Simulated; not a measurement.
# AlH3 (singlet): one geometry, many settings at scale of all distances = 2.012, part 2 of 2

Gaussian basis; the settings change from run to run.

## 8. BCCD(T) on RHF/cc-pVTZ-DK

in.yaml reads:

```yaml
crystal:
  periodic: [false, false, false]
  atoms:
    - {symbol: Al, position_ang: [0.000000, 0.000000, 0.000000]}
    - {symbol: H, position_ang: [3.190581, 0.030283, -0.000167]}
    - {symbol: H, position_ang: [-1.621517, 2.747977, -0.005613]}
    - {symbol: H, position_ang: [-1.569065, -2.778260, 0.005780]}
basis:
  gaussian: {orbitals: cc-pVTZ-DK}
magnetization: {spin_polarized: false}
correlation: {method: bccd_t, electrons: outside_noble_gas}
accuracy: high
```

Command:

```
dft run in.yaml --threads 1 --pin off --events-out ev --progress --plain --max-ram 2393MiB
```

Output:

```text
Functional definition: HF
  name "HF"
  cite "Fock, Z. Phys. 61, 126 (1930) doi:10.1007/BF01340294"
  parent pbe
  exchange = exact_x
  correlation = 0
1037 factors; integrals over basis functions are off by at most 7.5e-9 eV
mean field evaluation 1: about -6629.1342 eV, gradient 7.3e0 eV
mean field evaluation 2: about -6629.1341 eV, gradient 7.3e0 eV
mean field evaluation 4: about -6629.7874 eV, gradient 1.1e0 eV
mean field evaluation 8: about -6629.8220 eV, gradient 7.6e-2 eV
mean field evaluation 16: about -6629.7316 eV, gradient 2.2e0 eV
mean field evaluation 32: about -6628.1102 eV, gradient 2.4e-8 eV
mean field evaluation 64: about -6616.1278 eV, gradient 7.4e0 eV
mean field evaluation 96: about -6627.9824 eV, gradient 3.4e0 eV
mean field evaluation 128: about -6627.0429 eV, gradient 1.5e-4 eV
mean field evaluation 160: about -6618.4347 eV, gradient 1.2e1 eV
mean field evaluation 192: about -6626.9948 eV, gradient 2.6e0 eV
mean field -6629.82209780 eV, -243.6414682393 hartree, gradient 2.1e-8 eV, S^2 0.000000; 9 other end points of the search recorded, 0 dependent functions left out; unrestricted orbitals would lower it
mean field evaluation 224: about -6630.5199 eV, gradient 8.9e0 eV
determinant -6629.82209780 eV, -243.6414682393 hartree, with singles and doubles -6636.02230262 eV, -243.8693215637 hartree
determinant -6628.11021424 eV, -243.5785576787 hartree, with singles and doubles -6634.43966663 eV, -243.8111607638 hartree
determinant -6628.10730823 eV, -243.5784508848 hartree, with singles and doubles -6634.34844192 eV, -243.8078083176 hartree
determinant -6627.04289980 eV, -243.5393345965 hartree, with singles and doubles -6634.83234601 eV, -243.8255914649 hartree
determinant -6616.88446451 eV, -243.1660189853 hartree, with no singles and doubles
mean field evaluation 256: about -6632.5335 eV, gradient 4.7e0 eV
mean field evaluation 288: about -6634.7396 eV, gradient 3.3e-1 eV
mean field evaluation 320: about -6634.4128 eV, gradient 2.6e0 eV
mean field evaluation 352: about -6634.6201 eV, gradient 1.1e0 eV
mean field evaluation 384: about -6634.1973 eV, gradient 4.6e0 eV
mean field evaluation 416: about -6634.4660 eV, gradient 9.0e-2 eV
unrestricted determinant -6634.74943436 eV, -243.8225445179 hartree, S^2 1.8144
5 core orbitals not correlated: weight in the atoms' cores, before any rotation towards them, 1.000 or more for the frozen orbitals, at most 0.000 for the correlated occupied ones
reference -6629.82209780 eV, -243.6414682393 hartree; 3, 3 occupied and 68, 68 virtual orbitals, 1037 factors
second order -4.54347022 eV of doubles, -0.00000000 eV of singles
cycle   1  -4.52777059 eV  change    -1.3e0 eV  update   2.0e-1
cycle   2  -5.24733749 eV  change   -7.2e-1 eV  update   1.3e-1
cycle   3  -5.62522360 eV  change   -3.8e-1 eV  update   8.4e-2
cycle   4  -5.82867689 eV  change   -2.0e-1 eV  update   5.3e-2
cycle   5  -6.10006628 eV  change   -2.7e-1 eV  update   3.4e-2
cycle   6  -6.02793308 eV  change    7.2e-2 eV  update   1.0e-2
cycle   7  -6.05072592 eV  change   -2.3e-2 eV  update   6.3e-3
cycle   8  -6.05973439 eV  change   -9.0e-3 eV  update   4.4e-3
cycle   9  -6.04947540 eV  change    1.0e-2 eV  update   1.9e-3
cycle  10  -6.04446493 eV  change    5.0e-3 eV  update   7.5e-4
cycle  11  -6.04636282 eV  change   -1.9e-3 eV  update   4.6e-4
cycle  12  -6.04623751 eV  change    1.3e-4 eV  update   1.4e-4
cycle  13  -6.04676113 eV  change   -5.2e-4 eV  update   8.1e-5
cycle  14  -6.04671703 eV  change    4.4e-5 eV  update   1.2e-5
cycle  15  -6.04670948 eV  change    7.5e-6 eV  update   5.1e-6
cycle  16  -6.04670776 eV  change    1.7e-6 eV  update   2.8e-6
cycle  17  -6.04670550 eV  change    2.3e-6 eV  update   8.7e-7
cycle  18  -6.04670585 eV  change   -3.6e-7 eV  update   5.8e-7
cycle  19  -6.04670690 eV  change   -1.0e-6 eV  update   5.1e-7
cycle  20  -6.04670707 eV  change   -1.6e-7 eV  update   5.7e-7
cycle  21  -6.04670191 eV  change    5.2e-6 eV  update   1.1e-6
cycle  22  -6.04670152 eV  change    3.9e-7 eV  update   6.1e-7
cycle  23  -6.04670100 eV  change    5.2e-7 eV  update   5.3e-7
cycle  24  -6.04670101 eV  change   -8.4e-9 eV  update   5.0e-7
cycle  25  -6.04670172 eV  change   -7.1e-7 eV  update   4.6e-7
cycle  26  -6.04670186 eV  change   -1.4e-7 eV  update   3.8e-7
cycle  27  -6.04670148 eV  change    3.8e-7 eV  update   2.8e-7
cycle  28  -6.04670082 eV  change    6.6e-7 eV  update   2.1e-7
cycle  29  -6.04670054 eV  change    2.8e-7 eV  update   1.1e-7
cycle  30  -6.04670045 eV  change    9.5e-8 eV  update   3.8e-8
cycle  31  -6.04670038 eV  change    6.5e-8 eV  update   1.4e-8
cycle  32  -6.04670039 eV  change   -9.2e-9 eV  update   5.0e-9
cycle  33  -6.04670038 eV  change    6.5e-9 eV  update   2.5e-9
cycle  34  -6.04670038 eV  change   -1.2e-9 eV  update   1.0e-9
cycle  35  -6.04670038 eV  change   2.6e-10 eV  update  4.6e-10
cycle  36  -6.04670038 eV  change   6.6e-10 eV  update  2.3e-10
perturbative correction -0.95700182 eV, -0.0351691682 hartree
WARN: these amplitudes may be one of several solutions (largest doubles amplitude 0.39, level shift 3.61 eV)
Total energy: -6636.82580000 eV, -243.8988495479 hartree
Relativity: scalar
```

It took 12 s on 1 thread of Arm Neoverse V1, shared host; peak memory 0.31 GiB.

From the report: correlation -7.0037 eV; largest double amplitude 0.39. The report flags that the cluster equations may have other roots.

## 9. MRCISD+Q(relaxed)(2,7)/cc-pVDZ

Edit in.yaml of step 8 so:

```diff
@@ -8,5 +8,3 @@
 basis:
-  gaussian: {orbitals: cc-pVTZ-DK}
-magnetization: {spin_polarized: false}
-correlation: {method: bccd_t, electrons: outside_noble_gas}
-accuracy: high
+  gaussian: {orbitals: cc-pVDZ}
+correlation: {method: fic_mrcisd_q_relaxed, electrons: valence, active_space: {window: {electrons: 2, orbitals: 7}}}
```

Same command.

Output:

```text
Functional definition: HF
  name "HF"
  cite "Fock, Z. Phys. 61, 126 (1930) doi:10.1007/BF01340294"
  parent pbe
  exchange = exact_x
  correlation = 0
308 factors; integrals over basis functions are off by at most 5.2e-4 eV
mean field evaluation 1: about -6616.9386 eV, gradient 7.1e0 eV
mean field evaluation 2: about -6616.9388 eV, gradient 7.1e0 eV
mean field evaluation 4: about -6617.6028 eV, gradient 1.1e0 eV
mean field evaluation 8: about -6617.6388 eV, gradient 1.3e-3 eV
mean field evaluation 16: about -6615.8862 eV, gradient 1.5e-4 eV
mean field evaluation 32: about -6605.8196 eV, gradient 7.8e0 eV
mean field evaluation 64: about -6613.7742 eV, gradient 1.1e1 eV
mean field -6617.63884699 eV, -243.1937420300 hartree, gradient 1.4e-6 eV, S^2 0.000000; 7 other end points of the search recorded, 0 dependent functions left out; unrestricted orbitals would lower it
reference -6617.63884699 eV, -243.1937420300 hartree; 8, 8 occupied and 25, 25 virtual orbitals, 308 factors
state -6621.70935401 eV, -243.3433304040 hartree
contracted CI cycle   1: correlation -0.00000000 eV, -0.0000000000 hartree, residual 7.68e0 eV
contracted CI cycle   2: correlation -1.81708861 eV, -0.0667767749 hartree, residual 3.20e0 eV
contracted CI cycle   3: correlation -2.21425987 eV, -0.0813725493 hartree, residual 1.87e0 eV
contracted CI cycle   4: correlation -2.33912203 eV, -0.0859611493 hartree, residual 1.15e0 eV
contracted CI cycle   5: correlation -2.38903292 eV, -0.0877953404 hartree, residual 6.89e-1 eV
contracted CI cycle   6: correlation -2.40418690 eV, -0.0883522388 hartree, residual 4.70e-1 eV
contracted CI cycle   7: correlation -2.41197477 eV, -0.0886384380 hartree, residual 2.72e-1 eV
contracted CI cycle   8: correlation -2.41407899 eV, -0.0887157667 hartree, residual 1.48e-1 eV
contracted CI cycle   9: correlation -2.41486033 eV, -0.0887444802 hartree, residual 8.37e-2 eV
contracted CI cycle  10: correlation -2.41511734 eV, -0.0887539250 hartree, residual 5.56e-2 eV
contracted CI cycle  11: correlation -2.41522854 eV, -0.0887580116 hartree, residual 3.44e-2 eV
contracted CI cycle  12: correlation -2.41526561 eV, -0.0887593741 hartree, residual 2.09e-2 eV
contracted CI cycle  13: correlation -2.41527993 eV, -0.0887599003 hartree, residual 1.35e-2 eV
contracted CI cycle  14: correlation -2.41528610 eV, -0.0887601271 hartree, residual 8.75e-3 eV
contracted CI cycle  15: correlation -2.41528838 eV, -0.0887602107 hartree, residual 5.41e-3 eV
contracted CI cycle  16: correlation -2.41528919 eV, -0.0887602406 hartree, residual 2.94e-3 eV
contracted CI cycle  17: correlation -2.41528947 eV, -0.0887602510 hartree, residual 1.68e-3 eV
contracted CI cycle  18: correlation -2.41528955 eV, -0.0887602536 hartree, residual 9.19e-4 eV
contracted CI cycle  19: correlation -2.41528957 eV, -0.0887602544 hartree, residual 4.78e-4 eV
state -6621.70935401 eV, -243.3433304040 hartree; corrected -6624.70157278 eV, -243.4532924158 hartree
state -6621.70928816 eV, -243.3433279840 hartree
contracted CI cycle   1: correlation 0.00000000 eV, 0.0000000000 hartree, residual 7.68e0 eV
contracted CI cycle   2: correlation -1.81219891 eV, -0.0665970816 hartree, residual 3.23e0 eV
contracted CI cycle   3: correlation -2.20802631 eV, -0.0811434702 hartree, residual 1.86e0 eV
contracted CI cycle   4: correlation -2.33531764 eV, -0.0858213405 hartree, residual 1.14e0 eV
contracted CI cycle   5: correlation -2.38744468 eV, -0.0877369737 hartree, residual 7.05e-1 eV
contracted CI cycle   6: correlation -2.40342361 eV, -0.0883241884 hartree, residual 4.82e-1 eV
contracted CI cycle   7: correlation -2.41182644 eV, -0.0886329867 hartree, residual 2.87e-1 eV
contracted CI cycle   8: correlation -2.41419362 eV, -0.0887199791 hartree, residual 1.50e-1 eV
contracted CI cycle   9: correlation -2.41495896 eV, -0.0887481050 hartree, residual 7.78e-2 eV
contracted CI cycle  10: correlation -2.41517581 eV, -0.0887560740 hartree, residual 5.17e-2 eV
contracted CI cycle  11: correlation -2.41526897 eV, -0.0887594975 hartree, residual 3.13e-2 eV
contracted CI cycle  12: correlation -2.41529854 eV, -0.0887605844 hartree, residual 1.91e-2 eV
contracted CI cycle  13: correlation -2.41530981 eV, -0.0887609982 hartree, residual 1.17e-2 eV
contracted CI cycle  14: correlation -2.41531446 eV, -0.0887611694 hartree, residual 7.96e-3 eV
contracted CI cycle  15: correlation -2.41531632 eV, -0.0887612377 hartree, residual 4.87e-3 eV
contracted CI cycle  16: correlation -2.41531701 eV, -0.0887612628 hartree, residual 2.83e-3 eV
contracted CI cycle  17: correlation -2.41531723 eV, -0.0887612711 hartree, residual 1.77e-3 eV
contracted CI cycle  18: correlation -2.41531731 eV, -0.0887612740 hartree, residual 1.02e-3 eV
contracted CI cycle  19: correlation -2.41531734 eV, -0.0887612752 hartree, residual 5.80e-4 eV
contracted CI cycle  20: correlation -2.41531735 eV, -0.0887612756 hartree, residual 3.72e-4 eV
state -6621.70928816 eV, -243.3433279840 hartree; corrected -6624.70152929 eV, -243.4532908175 hartree
state -6621.70935401 eV, -243.3433304040 hartree; corrected -6624.70157278 eV, -243.4532924158 hartree
1 active orbitals were swapped for others, from the solution at -6621.70928808 eV, -243.3433279812 hartree to that at -6621.70935393 eV, -243.3433304012 hartree; typed "places" are swapped only where nearly empty or full, and so, without "given_window_search", are "orbital_numbers", "shells" and a window whose orbitals a file names under [Active]
WARN: 5 active orbitals are nearly empty or full. The corrections depend on them more than the energy does, and are more stable in an active space without them
Total energy: -6624.70157278 eV, -243.4532924158 hartree
```

It took 16 s on 1 thread of Arm Neoverse V1, shared host.

From the report: 29 determinants; active occupations 1.07, 0.93, 0.00, 0.00, 0.00, 0.00, 0.00. The report marks this result as in doubt.

## 10. BCCD on RHF/6-31G*

Edit in.yaml of step 9 so:

```diff
@@ -8,3 +8,6 @@
 basis:
-  gaussian: {orbitals: cc-pVDZ}
-correlation: {method: fic_mrcisd_q_relaxed, electrons: valence, active_space: {window: {electrons: 2, orbitals: 7}}}
+  gaussian: {orbitals: "6-31G*"}
+magnetization: {spin_polarized: false}
+correlation: {method: bccd, electrons: all}
+accuracy: high
+scf: {lower_state_search: light}
```

Same command.

Output:

```text
Functional definition: HF
  name "HF"
  cite "Fock, Z. Phys. 61, 126 (1930) doi:10.1007/BF01340294"
  parent pbe
  exchange = exact_x
  correlation = 0
447 factors; integrals over basis functions are off by at most 2.6e-9 eV
mean field evaluation 1: about -6616.1912 eV, gradient 6.7e0 eV
mean field evaluation 2: about -6616.1916 eV, gradient 6.7e0 eV
mean field evaluation 4: about -6616.8600 eV, gradient 1.1e0 eV
mean field evaluation 8: about -6616.9013 eV, gradient 1.4e-3 eV
mean field evaluation 16: about -6616.9001 eV, gradient 2.7e-1 eV
mean field evaluation 32: about -6615.1667 eV, gradient 8.1e-1 eV
mean field evaluation 64: about -6616.9009 eV, gradient 1.8e-1 eV
mean field evaluation 96: about -6616.8844 eV, gradient 1.1e0 eV
mean field evaluation 128: about -6615.1312 eV, gradient 1.8e-2 eV
mean field evaluation 160: about -6615.1314 eV, gradient 1.4e-2 eV
mean field evaluation 192: about -6615.1317 eV, gradient 3.7e-2 eV
mean field evaluation 224: about -6615.1317 eV, gradient 3.7e-2 eV
mean field evaluation 256: about -6606.3578 eV, gradient 2.4e-3 eV
mean field evaluation 288: about -6606.3654 eV, gradient 3.3e-1 eV
mean field evaluation 320: about -6584.5398 eV, gradient 7.1e0 eV
mean field evaluation 352: about -6615.1315 eV, gradient 1.1e-2 eV
mean field evaluation 384: about -6615.1311 eV, gradient 3.6e-2 eV
mean field -6616.90129968 eV, -243.1666376665 hartree, gradient 2.4e-8 eV, S^2 0.000000; 7 other end points of the search recorded, 0 dependent functions left out; unrestricted orbitals would lower it
mean field evaluation 416: about -6617.7129 eV, gradient 7.6e0 eV
determinant -6616.90129968 eV, -243.1666376665 hartree, with singles and doubles -6623.20112160 eV, -243.3981518517 hartree
determinant -6614.10157979 eV, -243.0637498584 hartree, with singles and doubles -6622.09642922 eV, -243.3575551557 hartree
determinant -6603.78255699 eV, -242.6845327649 hartree, with no singles and doubles
mean field evaluation 448: about -6622.1651 eV, gradient 2.8e-4 eV
mean field evaluation 480: about -6622.1651 eV, gradient 2.4e-2 eV
mean field evaluation 512: about -6622.1643 eV, gradient 1.2e-1 eV
mean field evaluation 544: about -6622.1651 eV, gradient 2.0e-4 eV
mean field evaluation 576: about -6622.0335 eV, gradient 2.8e0 eV
unrestricted determinant -6622.16509760 eV, -243.3600786720 hartree, S^2 1.8112
reference -6616.90129968 eV, -243.1666376665 hartree; 8, 8 occupied and 17, 17 virtual orbitals, 447 factors
second order -4.28962501 eV of doubles, -0.00000000 eV of singles
cycle   1  -4.28975781 eV  change    -1.5e0 eV  update   2.2e-1
cycle   2  -5.14740321 eV  change   -8.6e-1 eV  update   1.5e-1
cycle   3  -5.62609048 eV  change   -4.8e-1 eV  update   9.3e-2
cycle   4  -5.88308959 eV  change   -2.6e-1 eV  update   5.8e-2
cycle   5  -6.20240368 eV  change   -3.2e-1 eV  update   3.7e-2
cycle   6  -6.13336076 eV  change    6.9e-2 eV  update   1.2e-2
cycle   7  -6.15932930 eV  change   -2.6e-2 eV  update   6.9e-3
cycle   8  -6.17199753 eV  change   -1.3e-2 eV  update   5.0e-3
cycle   9  -6.14646138 eV  change    2.6e-2 eV  update   2.4e-3
cycle  10  -6.14441722 eV  change    2.0e-3 eV  update   7.1e-4
cycle  11  -6.14592224 eV  change   -1.5e-3 eV  update   3.7e-4
cycle  12  -6.14608765 eV  change   -1.7e-4 eV  update   1.1e-4
cycle  13  -6.14643408 eV  change   -3.5e-4 eV  update   5.3e-5
cycle  14  -6.14640189 eV  change    3.2e-5 eV  update   1.4e-5
cycle  15  -6.14639051 eV  change    1.1e-5 eV  update   5.1e-6
cycle  16  -6.14638888 eV  change    1.6e-6 eV  update   1.8e-6
cycle  17  -6.14639024 eV  change   -1.4e-6 eV  update   7.9e-7
cycle  18  -6.14639102 eV  change   -7.8e-7 eV  update   7.1e-7
cycle  19  -6.14638607 eV  change    5.0e-6 eV  update   1.0e-6
cycle  20  -6.14638445 eV  change    1.6e-6 eV  update   8.3e-7
cycle  21  -6.14638442 eV  change    3.9e-8 eV  update   8.6e-7
cycle  22  -6.14638522 eV  change   -8.0e-7 eV  update   8.6e-7
cycle  23  -6.14638538 eV  change   -1.6e-7 eV  update   7.6e-7
cycle  24  -6.14638358 eV  change    1.8e-6 eV  update   6.4e-7
cycle  25  -6.14638315 eV  change    4.2e-7 eV  update   2.2e-7
cycle  26  -6.14638308 eV  change    7.3e-8 eV  update   7.7e-8
cycle  27  -6.14638301 eV  change    6.6e-8 eV  update   2.6e-8
cycle  28  -6.14638301 eV  change    6.8e-9 eV  update   1.1e-8
cycle  29  -6.14638303 eV  change   -1.8e-8 eV  update   5.4e-9
cycle  30  -6.14638303 eV  change   -5.6e-9 eV  update   2.0e-9
cycle  31  -6.14638303 eV  change   -3.8e-9 eV  update   1.1e-9
cycle  32  -6.14638304 eV  change   -1.4e-9 eV  update  3.6e-10
cycle  33  -6.14638304 eV  change  -7.9e-10 eV  update  1.9e-10
WARN: the results are in doubt because among natural orbitals full CI differs from the method by -0.810 eV
Total energy: -6623.04768272 eV, -243.3925130769 hartree
In doubt: among natural orbitals full CI differs from the method by -0.810 eV
```

Wall time 1.7 s (1 thread of Arm Neoverse V1, shared host).

From the report: correlation -6.1464 eV; largest double amplitude 0.42. Mind the lines of doubt at the end of the log.

## 11. The runs in one table

Where basis and cores are those of an earlier FCI/cc-pVDZ run (-6624.6551 eV), and the state is the same kind, the miss against it is given. † marks a result that the program doubts.

| level | correlated | functions | energy (eV) | from FCI (meV) | time |
| --- | --- | --- | --- | --- | --- |
| CISD/cc-pVDZ | outside noble gas | 33 | -6622.9735 | 1681.5 | 0.87 s |
| MRCISD+Q(relaxed)(6,6)/def2-mTZVP | outside noble gas | 31 | -6624.4334 |  | 2.7 s |
| CISD/cc-pVDZ (beside a point charge) | all | 33 | -6623.0841 |  | 1.1 s |
| CCSDT on RHF/def2-SVP † | valence | 33 | -6622.1897 |  | 3.1 s |
| MP2 on UHF/def2-mTZVP | all | 31 | -6625.4759 |  | 0.9 s |
| CCSD on RHF/pcseg-2 † | outside noble gas | 76 | -6623.7696 |  | 6 s |
| BCCD(T) on RHF/cc-pVTZ-DK † | outside noble gas | 76 | -6636.8258 |  | 12 s |
| MRCISD+Q(relaxed)(2,7)/cc-pVDZ † | valence | 33 | -6624.7016 |  | 16 s |
| BCCD on RHF/6-31G* † | all | 25 | -6623.0477 |  | 1.7 s |

## 12. What came out

This closing draws on all 2 parts.

```
quantity                                   value
    runs                                       9
quickest                    CISD/cc-pVDZ, 0.87 s
 slowest  MRCISD+Q(relaxed)(2,7)/cc-pVDZ †, 16 s
```

In words: Total energies in different bases, with other cores or another treatment of relativity can't be set against each other. MRCISD+Q(relaxed)(2,7)/cc-pVDZ † took 18 times as long as CISD/cc-pVDZ; the jobs differ in more than the method.
